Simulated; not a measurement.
# BH₃ (singlet): B3LYP, r2SCANh, wB97M-V over a scan of the scale of all distances, cc-pVDZ, part 2 of 3

Gaussian basis; cc-pVDZ, all electrons in the functionals. Earlier steps stand in the parts before.

## Step 12: r2SCANh, 1.122

in.yaml

```yaml
crystal:
  periodic: [false, false, false]
  atoms:
    - {symbol: B, position_ang: [0.000000, 0.000000, 0.000000]}
    - {symbol: H, position_ang: [1.338969, 0.016331, -0.000289]}
    - {symbol: H, position_ang: [-0.683628, 1.151411, -0.003183]}
    - {symbol: H, position_ang: [-0.655340, -1.167742, 0.003473]}
basis:
  gaussian: {orbitals: cc-pVDZ}
hamiltonian: {xc: {name: r2SCANh}}
```

The run is started by

```
$ dft run in.yaml --threads 1 --pin off --events-out ev --progress --plain --max-ram 2393MiB
```

Standard output (excerpt; [...] marks lines left out):

```text
Functional definition: r2SCANh
  name "r2SCANh"
  cite "Bursch, Neugebauer, Ehlert & Grimme, J. Chem. Phys. 156, 134105 (2022) doi:10.1063/5.0086040"
  cite "Furness, Kaplan, Ning, Perdew & Sun, J. Phys. Chem. Lett. 11, 8208 (2020) doi:10.1021/acs.jpclett.0c02405"
  cite "Furness, Kaplan, Ning, Perdew & Sun, J. Phys. Chem. Lett. 11, 9248 (2020) doi:10.1021/acs.jpclett.0c03077"
  parent r2scan
[...]
328 factors; their error is unknown
[...]
mean field -722.60141540 eV, -26.5551122190 hartree, gradient 2.5e-5 eV, S^2 0.000000; 0 other end points of the search recorded, 0 dependent functions left out
reference -722.60142222 eV, -26.5551124699 hartree; 4, 4 occupied and 25, 25 virtual orbitals, 328 factors
Total energy: -722.60142222 eV, -26.5551124699 hartree
```

Run time: 0.51 s. Hardware: 1 thread of Arm Neoverse V2, shared host.

From 1.000: +0.544 eV.

## Step 13: r2SCANh, 1.283

in.yaml

```yaml
crystal:
  periodic: [false, false, false]
  atoms:
    - {symbol: B, position_ang: [0.000000, 0.000000, 0.000000]}
    - {symbol: H, position_ang: [1.531102, 0.018675, -0.000331]}
    - {symbol: H, position_ang: [-0.781725, 1.316631, -0.003640]}
    - {symbol: H, position_ang: [-0.749378, -1.335306, 0.003971]}
basis:
  gaussian: {orbitals: cc-pVDZ}
hamiltonian: {xc: {name: r2SCANh}}
```

Same command.

Standard output (excerpt; [...] marks lines left out):

```text
Functional definition: r2SCANh
  name "r2SCANh"
  cite "Bursch, Neugebauer, Ehlert & Grimme, J. Chem. Phys. 156, 134105 (2022) doi:10.1063/5.0086040"
  cite "Furness, Kaplan, Ning, Perdew & Sun, J. Phys. Chem. Lett. 11, 8208 (2020) doi:10.1021/acs.jpclett.0c02405"
  cite "Furness, Kaplan, Ning, Perdew & Sun, J. Phys. Chem. Lett. 11, 9248 (2020) doi:10.1021/acs.jpclett.0c03077"
  parent r2scan
[...]
328 factors; their error is unknown
[...]
mean field -720.72799338 eV, -26.4862652297 hartree, gradient 2.0e-6 eV, S^2 0.000000; 0 other end points of the search recorded, 0 dependent functions left out
reference -720.72800042 eV, -26.4862654883 hartree; 4, 4 occupied and 25, 25 virtual orbitals, 328 factors
Total energy: -720.72800042 eV, -26.4862654883 hartree
```

Wall time 0.51 s (1 thread of Arm Neoverse V2, shared host).

From 1.000: +2.418 eV.

## Step 14: r2SCANh, 1.493

in.yaml

```yaml
crystal:
  periodic: [false, false, false]
  atoms:
    - {symbol: B, position_ang: [0.000000, 0.000000, 0.000000]}
    - {symbol: H, position_ang: [1.781712, 0.021731, -0.000385]}
    - {symbol: H, position_ang: [-0.909677, 1.532135, -0.004236]}
    - {symbol: H, position_ang: [-0.872035, -1.553867, 0.004621]}
basis:
  gaussian: {orbitals: cc-pVDZ}
hamiltonian: {xc: {name: r2SCANh}}
```

The command is unchanged.

Standard output (excerpt; [...] marks lines left out):

```text
Functional definition: r2SCANh
  name "r2SCANh"
  cite "Bursch, Neugebauer, Ehlert & Grimme, J. Chem. Phys. 156, 134105 (2022) doi:10.1063/5.0086040"
  cite "Furness, Kaplan, Ning, Perdew & Sun, J. Phys. Chem. Lett. 11, 8208 (2020) doi:10.1021/acs.jpclett.0c02405"
  cite "Furness, Kaplan, Ning, Perdew & Sun, J. Phys. Chem. Lett. 11, 9248 (2020) doi:10.1021/acs.jpclett.0c03077"
  parent r2scan
[...]
328 factors; their error is unknown
[...]
mean field -717.73184470 eV, -26.3761587968 hartree, gradient 5.7e-5 eV, S^2 0.000000; 0 other end points of the search recorded, 0 dependent functions left out
reference -717.73185210 eV, -26.3761590684 hartree; 4, 4 occupied and 25, 25 virtual orbitals, 328 factors
Total energy: -717.73185210 eV, -26.3761590684 hartree
```

Wall time 0.54 s (1 thread of Arm Neoverse V2, shared host).

From 1.000: +5.414 eV.

## Step 15: r2SCANh, 1.750

in.yaml

```yaml
crystal:
  periodic: [false, false, false]
  atoms:
    - {symbol: B, position_ang: [0.000000, 0.000000, 0.000000]}
    - {symbol: H, position_ang: [2.088409, 0.025472, -0.000451]}
    - {symbol: H, position_ang: [-1.066265, 1.795872, -0.004965]}
    - {symbol: H, position_ang: [-1.022144, -1.821344, 0.005416]}
basis:
  gaussian: {orbitals: cc-pVDZ}
magnetization: {spin_polarized: true, initial_magnetization: 0}
hamiltonian: {xc: {name: r2SCANh}}
```

The command is unchanged.

Standard output (excerpt; [...] marks lines left out):

```text
Functional definition: r2SCANh
  name "r2SCANh"
  cite "Bursch, Neugebauer, Ehlert & Grimme, J. Chem. Phys. 156, 134105 (2022) doi:10.1063/5.0086040"
  cite "Furness, Kaplan, Ning, Perdew & Sun, J. Phys. Chem. Lett. 11, 8208 (2020) doi:10.1021/acs.jpclett.0c02405"
  cite "Furness, Kaplan, Ning, Perdew & Sun, J. Phys. Chem. Lett. 11, 9248 (2020) doi:10.1021/acs.jpclett.0c03077"
  parent r2scan
[...]
328 factors; their error is unknown
[...]
mean field -714.45876040 eV, -26.2558751672 hartree, gradient 1.4e-6 eV, S^2 0.440416; 8 other end points of the search recorded, 0 dependent functions left out
reference -714.45876976 eV, -26.2558755111 hartree; 4, 4 occupied and 25, 25 virtual orbitals, 328 factors
Total energy: -714.45876976 eV, -26.2558755111 hartree
```

It took 3.3 s on 1 thread of Arm Neoverse V2, shared host.

From the report: ⟨S²⟩ of the determinant 0.440 (pure singlet: 0.00).

From 1.000: +8.687 eV.

## Step 16: r2SCANh, 2.034

in.yaml

```yaml
crystal:
  periodic: [false, false, false]
  atoms:
    - {symbol: B, position_ang: [0.000000, 0.000000, 0.000000]}
    - {symbol: H, position_ang: [2.427328, 0.029606, -0.000525]}
    - {symbol: H, position_ang: [-1.239305, 2.087316, -0.005770]}
    - {symbol: H, position_ang: [-1.188024, -2.116922, 0.006295]}
basis:
  gaussian: {orbitals: cc-pVDZ}
magnetization: {spin_polarized: true, initial_magnetization: 0}
hamiltonian: {xc: {name: r2SCANh}}
```

The command is unchanged.

Standard output (excerpt; [...] marks lines left out):

```text
Functional definition: r2SCANh
  name "r2SCANh"
  cite "Bursch, Neugebauer, Ehlert & Grimme, J. Chem. Phys. 156, 134105 (2022) doi:10.1063/5.0086040"
  cite "Furness, Kaplan, Ning, Perdew & Sun, J. Phys. Chem. Lett. 11, 8208 (2020) doi:10.1021/acs.jpclett.0c02405"
  cite "Furness, Kaplan, Ning, Perdew & Sun, J. Phys. Chem. Lett. 11, 9248 (2020) doi:10.1021/acs.jpclett.0c03077"
  parent r2scan
[...]
328 factors; their error is unknown
[...]
mean field -712.63419602 eV, -26.1888236630 hartree, gradient 7.0e-6 eV, S^2 1.356674; 9 other end points of the search recorded, 0 dependent functions left out
reference -712.63420679 eV, -26.1888240586 hartree; 4, 4 occupied and 25, 25 virtual orbitals, 328 factors
Total energy: -712.63420679 eV, -26.1888240586 hartree
```

Run time: 3.2 s. Hardware: 1 thread of Arm Neoverse V2, shared host.

From the report: ⟨S²⟩ of the determinant 1.357 (pure singlet: 0.00). The determinant is far from a pure spin state, so its energy mixes those of several spin states (harmless only where they are near-degenerate, as at dissociation).

From 1.000: +10.511 eV.

## Step 17: r2SCANh, 2.393

in.yaml

```yaml
crystal:
  periodic: [false, false, false]
  atoms:
    - {symbol: B, position_ang: [0.000000, 0.000000, 0.000000]}
    - {symbol: H, position_ang: [2.855751, 0.034831, -0.000617]}
    - {symbol: H, position_ang: [-1.458042, 2.455727, -0.006789]}
    - {symbol: H, position_ang: [-1.397709, -2.490558, 0.007406]}
basis:
  gaussian: {orbitals: cc-pVDZ}
magnetization: {spin_polarized: true, initial_magnetization: 0}
hamiltonian: {xc: {name: r2SCANh}}
```

The command is unchanged.

Standard output (excerpt; [...] marks lines left out):

```text
Functional definition: r2SCANh
  name "r2SCANh"
  cite "Bursch, Neugebauer, Ehlert & Grimme, J. Chem. Phys. 156, 134105 (2022) doi:10.1063/5.0086040"
  cite "Furness, Kaplan, Ning, Perdew & Sun, J. Phys. Chem. Lett. 11, 8208 (2020) doi:10.1021/acs.jpclett.0c02405"
  cite "Furness, Kaplan, Ning, Perdew & Sun, J. Phys. Chem. Lett. 11, 9248 (2020) doi:10.1021/acs.jpclett.0c03077"
  parent r2scan
[...]
328 factors; their error is unknown
[...]
mean field -711.72204170 eV, -26.1553026098 hartree, gradient 1.3e-5 eV, S^2 1.711195; 10 other end points of the search recorded, 0 dependent functions left out
reference -711.72205429 eV, -26.1553030726 hartree; 4, 4 occupied and 25, 25 virtual orbitals, 328 factors
Total energy: -711.72205429 eV, -26.1553030726 hartree
```

It took 3.3 s on 1 thread of Arm Neoverse V2, shared host.

From the report: ⟨S²⟩ of the determinant 1.711 (pure singlet: 0.00). The determinant is far from a pure spin state, so its energy mixes those of several spin states (harmless only where they are near-degenerate, as at dissociation).

From 1.000: +11.424 eV.

## Step 18: wB97M-V, 0.889

in.yaml

```yaml
crystal:
  periodic: [false, false, false]
  atoms:
    - {symbol: B, position_ang: [0.000000, 0.000000, 0.000000]}
    - {symbol: H, position_ang: [1.060912, 0.012940, -0.000229]}
    - {symbol: H, position_ang: [-0.541663, 0.912303, -0.002522]}
    - {symbol: H, position_ang: [-0.519249, -0.925243, 0.002751]}
basis:
  gaussian: {orbitals: cc-pVDZ}
hamiltonian: {xc: {name: wB97M-V}}
output: {forces: true, orbitals: {seedname: orbitals}}
```

Same command.

Standard output (excerpt; [...] marks lines left out):

```text
Functional definition: wB97M-V
  name "wB97M-V"
  cite "Mardirossian & Head-Gordon, J. Chem. Phys. 144, 214110 (2016) doi:10.1063/1.4952647"
  cite "Becke, J. Chem. Phys. 107, 8554 (1997) doi:10.1063/1.475007"
  cite "Vydrov & Van Voorhis, J. Chem. Phys. 133, 244103 (2010) doi:10.1063/1.3521275"
  # Of w^i u^j: cxij and so on, Table III.
[...]
  gx(w, u) = 1 - cx + cx01*u + cx10*w
[...]
Total energy: -722.05348846 eV, -26.5349762756 hartree
Atom 0 at     0.000000     0.000000     0.000000 Å, force    -0.000008    -0.000000     0.000000 eV/Å
Atom 1 at     1.060912     0.012940    -0.000229 Å, force     4.851793     0.059178    -0.001047 eV/Å
Atom 2 at    -0.541663     0.912303    -0.002522 Å, force    -2.477146     4.172239    -0.011534 eV/Å
Atom 3 at    -0.519249    -0.925243     0.002751 Å, force    -2.374640    -4.231417     0.012581 eV/Å
Dipole moment:     0.000000     0.000000    -0.000000 e Å
```

Wall time 0.96 s (1 thread of Arm Neoverse V2, shared host).

## Step 19: wB97M-V, 1.000

in.yaml

```yaml
crystal:
  periodic: [false, false, false]
  atoms:
    - {symbol: B, position_ang: [0.000000, 0.000000, 0.000000]}
    - {symbol: H, position_ang: [1.193377, 0.014556, -0.000258]}
    - {symbol: H, position_ang: [-0.609294, 1.026213, -0.002837]}
    - {symbol: H, position_ang: [-0.584082, -1.040768, 0.003095]}
basis:
  gaussian: {orbitals: cc-pVDZ}
hamiltonian: {xc: {name: wB97M-V}}
output: {orbitals: {seedname: orbitals}}
```

Same command.

Standard output (excerpt; [...] marks lines left out):

```text
Functional definition: wB97M-V
  name "wB97M-V"
  cite "Mardirossian & Head-Gordon, J. Chem. Phys. 144, 214110 (2016) doi:10.1063/1.4952647"
  cite "Becke, J. Chem. Phys. 107, 8554 (1997) doi:10.1063/1.475007"
  cite "Vydrov & Van Voorhis, J. Chem. Phys. 133, 244103 (2010) doi:10.1063/1.3521275"
  # Of w^i u^j: cxij and so on, Table III.
[...]
  gx(w, u) = 1 - cx + cx01*u + cx10*w
[...]
      + integral(e_c_pw_mod_opposite_spin*gos(b97_w_opposite, b97_u_opposite)) + vv10(b, c)
328 factors; their error is unknown
106 factors; integrals over basis functions are off by at most 2.4e-6 eV
[...]
mean field -722.95828058 eV, -26.5682267725 hartree, gradient 1.5e-5 eV, S^2 0.000000; 0 other end points of the search recorded, 0 dependent functions left out
reference -722.95831021 eV, -26.5682278614 hartree; 4, 4 occupied and 25, 25 virtual orbitals, 328 factors
Total energy: -722.95831021 eV, -26.5682278614 hartree
```

Wall time 0.76 s (1 thread of Arm Neoverse V2, shared host).

## Step 20: wB97M-V, 1.122

in.yaml

```yaml
crystal:
  periodic: [false, false, false]
  atoms:
    - {symbol: B, position_ang: [0.000000, 0.000000, 0.000000]}
    - {symbol: H, position_ang: [1.338969, 0.016331, -0.000289]}
    - {symbol: H, position_ang: [-0.683628, 1.151411, -0.003183]}
    - {symbol: H, position_ang: [-0.655340, -1.167742, 0.003473]}
basis:
  gaussian: {orbitals: cc-pVDZ}
hamiltonian: {xc: {name: wB97M-V}}
output: {forces: true, orbitals: {seedname: orbitals}}
```

Same command.

Standard output:

```text
Functional definition: wB97M-V
  name "wB97M-V"
  cite "Mardirossian & Head-Gordon, J. Chem. Phys. 144, 214110 (2016) doi:10.1063/1.4952647"
  cite "Becke, J. Chem. Phys. 107, 8554 (1997) doi:10.1063/1.475007"
  cite "Vydrov & Van Voorhis, J. Chem. Phys. 133, 244103 (2010) doi:10.1063/1.3521275"
  # Of w^i u^j: cxij and so on, Table III.
  parameter omega = 0.3/bohr
  parameter cx = 0.15
  parameter cx01 = 1.007
  parameter cx10 = 0.259
  parameter css00 = 0.443
  parameter css04 = -1.437
  parameter css10 = -4.535
  parameter css20 = -3.390
  parameter css43 = 4.278
  parameter cos00 = 1.000
  parameter cos10 = 1.358
  parameter cos20 = 2.924
  parameter cos21 = -8.812
  parameter cos60 = -1.390
  parameter cos61 = 9.142
  parameter b = 6.0
  parameter c = 0.01
  gx(w, u) = 1 - cx + cx01*u + cx10*w
  gss(w, u) = css00 + css04*u^4 + css10*w + css20*w^2 + css43*w^4*u^3
  gos(w, u) = cos00 + cos10*w + (cos20 + cos21*u)*w^2 + (cos60 + cos61*u)*w^6
  exchange = spin_sum(e_x_unif_sr(omega)*gx(b97_w, b97_u_x)) + cx*exact_x_sr(omega) + exact_x_lr(omega)
  correlation = spin_sum(e_c_pw_mod_same_spin*gss(b97_w, b97_u_same))
      + integral(e_c_pw_mod_opposite_spin*gos(b97_w_opposite, b97_u_opposite)) + vv10(b, c)
259 factors; integrals over basis functions are off by at most 1.4e-3 eV
106 factors; integrals over basis functions are off by at most 7.8e-6 eV
mean field evaluation 1: about -722.2757 eV, gradient 4.9e0 eV
mean field evaluation 2: about -722.3847 eV, gradient 1.1e0 eV
mean field evaluation 4: about -722.3931 eV, gradient 1.6e-1 eV
mean field evaluation 8: about -722.3933 eV, gradient 7.2e-4 eV
mean field -722.39329453 eV, -26.5474639183 hartree, gradient 3.1e-5 eV, S^2 0.000000; 0 other end points of the search recorded, 0 dependent functions left out
the calculation of the forces begins
reference -722.39332486 eV, -26.5474650330 hartree; 4, 4 occupied and 25, 25 virtual orbitals, 259 factors
Total energy: -722.39332486 eV, -26.5474650330 hartree
Atom 0 at     0.000000     0.000000     0.000000 Å, force    -0.000034    -0.000000     0.000000 eV/Å
Atom 1 at     1.338969     0.016331    -0.000289 Å, force    -2.453475    -0.029925     0.000530 eV/Å
Atom 2 at    -0.683628     1.151411    -0.003183 Å, force     1.252671    -2.109770     0.005833 eV/Å
Atom 3 at    -0.655340    -1.167742     0.003473 Å, force     1.200838     2.139695    -0.006363 eV/Å
Dipole moment:     0.000000     0.000000    -0.000000 e Å
```

Wall time 0.93 s (1 thread of Arm Neoverse V2, shared host).

From 1.000: +0.565 eV.

[end of part 2 of 3]
